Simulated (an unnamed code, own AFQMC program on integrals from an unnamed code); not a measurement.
# AlNH (doublet): quantum Monte Carlo beside coupled cluster at angle Al1–N2–H3 = 180.0°, cc-pVDZ

Aim: compute AlNH (doublet) with auxiliary-field quantum Monte Carlo on the same integrals as coupled cluster, and set the energies side by side.

The runs use the unnamed code, Gaussian basis, and an in-house AFQMC program on its integrals; all values are calculated; cc-pVDZ, frozen cores.

Plan: PBE (unrestricted); r2SCAN (unrestricted); PBE0 (unrestricted); B3LYP (unrestricted); wB97M-V (unrestricted); B2PLYP (unrestricted); CCSD(T) on UHF; CCSDT(Q) on UHF; Phaseless AFQMC, CISD trial on UHF; Phaseless AFQMC, single-determinant trial on UHF; Free-projection AFQMC, CISD trial on UHF; Phaseless AFQMC, CID trial on UHF; Free-projection AFQMC, CISD trial on UHF.

10 further runs of the same task are left out: 10 that didn't finish.

## (1) The geometry

The geometry derives from a PBE0/def2-TZVP stationary point (not a proven minimum). One angle is set to the value named; bond lengths are kept.

3 atoms, charge 0, spin multiplicity 2.

Atoms are counted from 1 here; the program's logs count them from 0.

Bond lengths: Al1–N2 1.737 Å, N2–H3 1.016 Å. Angles: Al1–N2–H3 180.0°.

Coordinates:

```xyz
3
charge 0, multiplicity 2
Al    0.00000    0.00000   -1.49705
N     0.00000    0.00000    0.24038
H     0.00000    0.00000    1.25667
```

## (2) PBE (unrestricted)

The input, in.yaml:

```yaml
crystal:
  periodic: [false, false, false]
  atoms:
    - {symbol: Al, position_ang: [0.000000, 0.000000, -1.497050]}
    - {symbol: N, position_ang: [0.000000, 0.000000, 0.240377]}
    - {symbol: H, position_ang: [0.000000, 0.000000, 1.256673]}
basis:
  gaussian: {orbitals: cc-pVDZ}
magnetization: {spin_polarized: true, initial_magnetization: 1}
hamiltonian: {xc: {name: PBE}}
output: {orbitals: {seedname: orbitals}}
```

Launch:

```bash
dft run in.yaml --threads 1 --pin off --events-out ev --progress --plain --max-ram 1382MiB
```

What it wrote:

```text
Functional definition: PBE
  name "PBE"
  cite "Perdew, Burke & Ernzerhof, Phys. Rev. Lett. 77, 3865 (1996) doi:10.1103/PhysRevLett.77.3865"
  parent pbe
  parameter kappa = 0.804
  parameter beta = 0.06672455060314922
  exchange = pbe_x(kappa = kappa, mu = beta*pi^2/3)
  correlation = pbe_c(beta = beta)
362 factors; integrals over basis functions are off by at most 1.5e-3 eV
mean field evaluation 1: about -8078.1069 eV, gradient 5.8e1 eV
mean field evaluation 2: about -7928.1587 eV, gradient 1.1e2 eV
mean field evaluation 4: about -8079.9833 eV, gradient 4.5e1 eV
mean field evaluation 8: about -8095.3092 eV, gradient 6.5e-1 eV
mean field evaluation 16: about -8095.2280 eV, gradient 3.8e0 eV
mean field evaluation 32: about -8095.0708 eV, gradient 7.4e-4 eV
mean field evaluation 64: about -8095.3119 eV, gradient 1.6e-2 eV
mean field evaluation 96: about -8095.0799 eV, gradient 1.8e0 eV
mean field -8095.33561369 eV, -297.4980965876 hartree, gradient 8.6e-6 eV, S^2 0.777337; 12 other end points of the search recorded, 0 dependent functions left out
reference -8095.33564315 eV, -297.4980976701 hartree; 11, 10 occupied and 26, 27 virtual orbitals, 362 factors
Total energy: -8095.33564315 eV, -297.4980976701 hartree
```

Run time: 5.5 s. Hardware: 1 thread of Intel Xeon Platinum 8259CL at 2.50GHz (Skylake/Cascade Lake), shared host.

From the report: ⟨S²⟩ of the determinant 0.777 (pure doublet: 0.75).

## (3) r2SCAN (unrestricted)

Changes to in.yaml since step 2:

```diff
@@ -9,3 +9,2 @@
 magnetization: {spin_polarized: true, initial_magnetization: 1}
-hamiltonian: {xc: {name: PBE}}
-output: {orbitals: {seedname: orbitals}}
+hamiltonian: {xc: {name: r2SCAN}}
```

The command is unchanged.

What it wrote, shortened:

```text
Functional definition: r2SCAN
  name "r2SCAN"
  cite "Furness, Kaplan, Ning, Perdew & Sun, J. Phys. Chem. Lett. 11, 8208 (2020) doi:10.1021/acs.jpclett.0c02405"
  cite "Furness, Kaplan, Ning, Perdew & Sun, J. Phys. Chem. Lett. 11, 9248 (2020) doi:10.1021/acs.jpclett.0c03077"
  parent r2scan
[...]
362 factors; integrals over basis functions are off by at most 1.5e-3 eV
[...]
mean field -8099.28757727 eV, -297.6433285704 hartree, gradient 7.4e-6 eV, S^2 0.758783; 8 other end points of the search recorded, 0 dependent functions left out
reference -8099.28758842 eV, -297.6433289800 hartree; 11, 10 occupied and 26, 27 virtual orbitals, 362 factors
Total energy: -8099.28758842 eV, -297.6433289800 hartree
```

Run time: 12 s. Hardware: 1 thread of Intel Xeon Platinum 8259CL at 2.50GHz (Skylake/Cascade Lake), shared host.

From the report: ⟨S²⟩ of the determinant 0.759 (pure doublet: 0.75).

## (4) PBE0 (unrestricted)

Changes to in.yaml since step 3:

```diff
@@ -9,2 +9,3 @@
 magnetization: {spin_polarized: true, initial_magnetization: 1}
-hamiltonian: {xc: {name: r2SCAN}}
+hamiltonian: {xc: {name: PBE0}}
+output: {orbitals: {seedname: orbitals}}
```

Same command.

What it wrote, shortened:

```text
Functional definition: PBE0
  name "PBE0"
  cite "Adamo & Barone, J. Chem. Phys. 110, 6158 (1999) doi:10.1063/1.478522"
  cite "Perdew, Burke & Ernzerhof, Phys. Rev. Lett. 77, 3865 (1996) doi:10.1103/PhysRevLett.77.3865"
  parent pbe
[...]
362 factors; integrals over basis functions are off by at most 1.5e-3 eV
[...]
mean field -8096.04444968 eV, -297.5241458296 hartree, gradient 1.3e-6 eV, S^2 0.754883; 2 other end points of the search recorded, 0 dependent functions left out
reference -8096.04447129 eV, -297.5241466237 hartree; 11, 10 occupied and 26, 27 virtual orbitals, 362 factors
Total energy: -8096.04447129 eV, -297.5241466237 hartree
```

It took 3.1 s on 1 thread of Intel Xeon Platinum 8259CL at 2.50GHz (Skylake/Cascade Lake), shared host.

From the report: ⟨S²⟩ of the determinant 0.755 (pure doublet: 0.75).

## (5) B3LYP (unrestricted)

Changes to in.yaml since step 4:

```diff
@@ -9,3 +9,2 @@
 magnetization: {spin_polarized: true, initial_magnetization: 1}
-hamiltonian: {xc: {name: PBE0}}
-output: {orbitals: {seedname: orbitals}}
+hamiltonian: {xc: {name: B3LYP}}
```

Launched as before.

What it wrote, shortened:

```text
Functional definition: B3LYP
  name "B3LYP"
  cite "Stephens, Devlin, Chabalowski & Frisch, J. Phys. Chem. 98, 11623 (1994) doi:10.1021/j100096a001"
  cite "Becke, Phys. Rev. A 38, 3098 (1988) doi:10.1103/PhysRevA.38.3098"
  cite "Lee, Yang & Parr, Phys. Rev. B 37, 785 (1988) doi:10.1103/PhysRevB.37.785"
  cite "Vosko, Wilk & Nusair, Can. J. Phys. 58, 1200 (1980) doi:10.1139/p80-159"
[...]
362 factors; integrals over basis functions are off by at most 1.5e-3 eV
[...]
mean field -8101.54243596 eV, -297.7261930987 hartree, gradient 2.1e-5 eV, S^2 0.754283; 5 other end points of the search recorded, 0 dependent functions left out
reference -8101.54261797 eV, -297.7261997876 hartree; 11, 10 occupied and 26, 27 virtual orbitals, 362 factors
Total energy: -8101.54261797 eV, -297.7261997876 hartree
```

It took 3.3 s on 1 thread of Intel Xeon Platinum 8259CL at 2.50GHz (Skylake/Cascade Lake), shared host.

From the report: ⟨S²⟩ of the determinant 0.754 (pure doublet: 0.75).

## (6) wB97M-V (unrestricted)

Changes to in.yaml since step 5:

```diff
@@ -9,2 +9,3 @@
 magnetization: {spin_polarized: true, initial_magnetization: 1}
-hamiltonian: {xc: {name: B3LYP}}
+hamiltonian: {xc: {name: wB97M-V}}
+output: {orbitals: {seedname: orbitals}}
```

Launched as before.

What it wrote, shortened:

```text
Functional definition: wB97M-V
  name "wB97M-V"
  cite "Mardirossian & Head-Gordon, J. Chem. Phys. 144, 214110 (2016) doi:10.1063/1.4952647"
  cite "Becke, J. Chem. Phys. 107, 8554 (1997) doi:10.1063/1.475007"
  cite "Vydrov & Van Voorhis, J. Chem. Phys. 133, 244103 (2010) doi:10.1063/1.3521275"
  # Of w^i u^j: cxij and so on, Table III.
[...]
  gx(w, u) = 1 - cx + cx01*u + cx10*w
  gss(w, u) = css00 + css04*u^4 + css10*w + css20*w^2 + css43*w^4*u^3
  gos(w, u) = cos00 + cos10*w + (cos20 + cos21*u)*w^2 + (cos60 + cos61*u)*w^6
[...]
      + integral(e_c_pw_mod_opposite_spin*gos(b97_w_opposite, b97_u_opposite)) + vv10(b, c)
362 factors; integrals over basis functions are off by at most 1.5e-3 eV
116 factors; integrals over basis functions are off by at most 2.0e-5 eV
[...]
mean field -8100.10170704 eV, -297.6732472874 hartree, gradient 1.4e-5 eV, S^2 0.754261; 4 other end points of the search recorded, 0 dependent functions left out
reference -8100.10174002 eV, -297.6732484997 hartree; 11, 10 occupied and 26, 27 virtual orbitals, 362 factors
Total energy: -8100.10174002 eV, -297.6732484997 hartree
```

Run time: 12 s. Hardware: 1 thread of Intel Xeon Platinum 8259CL at 2.50GHz (Skylake/Cascade Lake), shared host.

From the report: ⟨S²⟩ of the determinant 0.754 (pure doublet: 0.75).

## (7) B2PLYP (unrestricted)

Changes to in.yaml since step 6:

```diff
@@ -9,3 +9,3 @@
 magnetization: {spin_polarized: true, initial_magnetization: 1}
-hamiltonian: {xc: {name: wB97M-V}}
-output: {orbitals: {seedname: orbitals}}
+hamiltonian: {xc: {name: B2PLYP}}
+correlation: {electrons: outside_noble_gas}
```

Launched as before.

What it wrote, shortened:

```text
Functional definition: B2PLYP
  name "B2PLYP"
  cite "Grimme, J. Chem. Phys. 124, 034108 (2006) doi:10.1063/1.2148954"
  cite "Becke, Phys. Rev. A 38, 3098 (1988) doi:10.1103/PhysRevA.38.3098"
  cite "Lee, Yang & Parr, Phys. Rev. B 37, 785 (1988) doi:10.1103/PhysRevB.37.785"
[...]
362 factors; integrals over basis functions are off by at most 1.5e-3 eV
[...]
mean field -8094.63035562 eV, -297.4721788314 hartree, gradient 3.0e-6 eV, S^2 0.756156; 8 other end points of the search recorded, 0 dependent functions left out
6 core orbitals not correlated: weight in the atoms' cores, before any rotation towards them, 1.000 or more for the frozen orbitals, at most 0.000 for the correlated occupied ones
reference -8094.63046990 eV, -297.4721830311 hartree; 5, 4 occupied and 26, 27 virtual orbitals, 362 factors
second order -6.07829410 eV of doubles, -0.00000000 eV of singles
Total energy: -8096.27160930 eV, -297.5324937919 hartree
```

Run time: 3.5 s. Hardware: 1 thread of Intel Xeon Platinum 8259CL at 2.50GHz (Skylake/Cascade Lake), shared host.

From the report: ⟨S²⟩ of the determinant 0.756 (pure doublet: 0.75).

## (8) CCSD(T) on UHF

Changes to in.yaml since step 7:

```diff
@@ -9,3 +9,2 @@
 magnetization: {spin_polarized: true, initial_magnetization: 1}
-hamiltonian: {xc: {name: B2PLYP}}
-correlation: {electrons: outside_noble_gas}
+correlation: {method: ccsd_t, electrons: outside_noble_gas, hamiltonian_folder: ham}
```

The command is unchanged.

What it wrote, shortened:

```text
Functional definition: HF
  name "HF"
  cite "Fock, Z. Phys. 61, 126 (1930) doi:10.1007/BF01340294"
  parent pbe
[...]
362 factors; integrals over basis functions are off by at most 1.5e-3 eV
[...]
mean field -8079.17780429 eV, -296.9043080442 hartree, gradient 2.9e-6 eV, S^2 0.760907; 15 other end points of the search recorded, 0 dependent functions left out
determinant -8079.17780429 eV, -296.9043080442 hartree, with singles and doubles -8084.79846852 eV, -297.1108636450 hartree
determinant -8078.04361754 eV, -296.8626274500 hartree, with singles and doubles -8084.12540602 eV, -297.0861290542 hartree
determinant -8077.98636038 eV, -296.8605232881 hartree, with singles and doubles -8084.13428044 eV, -297.0864551830 hartree
determinant -8077.64756303 eV, -296.8480727150 hartree, with singles and doubles -8084.16016243 eV, -297.0874063287 hartree
determinant -8076.54347222 eV, -296.8074981264 hartree, with singles and doubles -8081.27164037 eV, -296.9812551009 hartree
6 core orbitals not correlated: weight in the atoms' cores, before any rotation towards them, 1.000 or more for the frozen orbitals, at most 0.000 for the correlated occupied ones
reference -8079.17780429 eV, -296.9043080442 hartree; 5, 4 occupied and 26, 27 virtual orbitals, 362 factors
second order -4.85871503 eV of doubles, -0.00000000 eV of singles
cycle   1  -5.62086895 eV  change   -2.0e-4 eV  update   9.3e-4
[...]
cycle   7  -5.62150347 eV  change    2.7e-6 eV  update   4.3e-6
perturbative correction -0.14004141 eV, -0.0051464270 hartree
Total energy: -8084.93934917 eV, -297.1160409134 hartree
```

Run time: 6.5 s. Hardware: 1 thread of Intel Xeon Platinum 8259CL at 2.50GHz (Skylake/Cascade Lake), shared host.

From the report: ⟨S²⟩ of the determinant 0.761 (pure doublet: 0.75); correlation -5.7615 eV; T1 0.018; largest double amplitude 0.10.

This run also writes the integrals to the folder ham.

## (9) CCSDT(Q) on UHF

Changes to in.yaml since step 8:

```diff
@@ -9,2 +9,2 @@
 magnetization: {spin_polarized: true, initial_magnetization: 1}
-correlation: {method: ccsd_t, electrons: outside_noble_gas, hamiltonian_folder: ham}
+correlation: {method: ccsdt_q, electrons: outside_noble_gas}
```

Launched as before.

What it wrote, shortened:

```text
Functional definition: HF
  name "HF"
  cite "Fock, Z. Phys. 61, 126 (1930) doi:10.1007/BF01340294"
  parent pbe
[...]
662 factors; integrals over basis functions are off by at most 1.9e-7 eV
[...]
mean field -8079.17787962 eV, -296.9043108127 hartree, gradient 3.0e-6 eV, S^2 0.760907; 15 other end points of the search recorded, 0 dependent functions left out
determinant -8079.17787962 eV, -296.9043108127 hartree, with singles and doubles -8084.79855090 eV, -297.1108666725 hartree
determinant -8078.04371044 eV, -296.8626308641 hartree, with singles and doubles -8084.12548699 eV, -297.0861320298 hartree
determinant -8077.98645548 eV, -296.8605267831 hartree, with singles and doubles -8084.13435954 eV, -297.0864580901 hartree
determinant -8077.64765590 eV, -296.8480761281 hartree, with singles and doubles -8084.16024302 eV, -297.0874092905 hartree
determinant -8076.54357432 eV, -296.8075018783 hartree, with singles and doubles -8081.27172881 eV, -296.9812583509 hartree
6 core orbitals not correlated: weight in the atoms' cores, before any rotation towards them, 1.000 or more for the frozen orbitals, at most 0.000 for the correlated occupied ones
reference -8079.17787962 eV, -296.9043108127 hartree; 5, 4 occupied and 26, 27 virtual orbitals, 662 factors
second order -4.85873671 eV of doubles, -0.00000000 eV of singles
cycle   1  -5.34093369 eV  change   -4.8e-1 eV  update   8.3e-2
[...]
cycle  18  -5.78502027 eV  change    5.1e-7 eV  update   9.5e-7
perturbative correction -0.01397923 eV, -0.0005137272 hartree
Total energy: -8084.97687912 eV, -297.1174201134 hartree
```

It took 14 s on 1 thread of Intel Xeon Platinum 8259CL at 2.50GHz (Skylake/Cascade Lake), shared host.

From the report: ⟨S²⟩ of the determinant 0.761 (pure doublet: 0.75); correlation -5.7990 eV; T1 0.020; largest double amplitude 0.11.

[end of part 1 of 2]
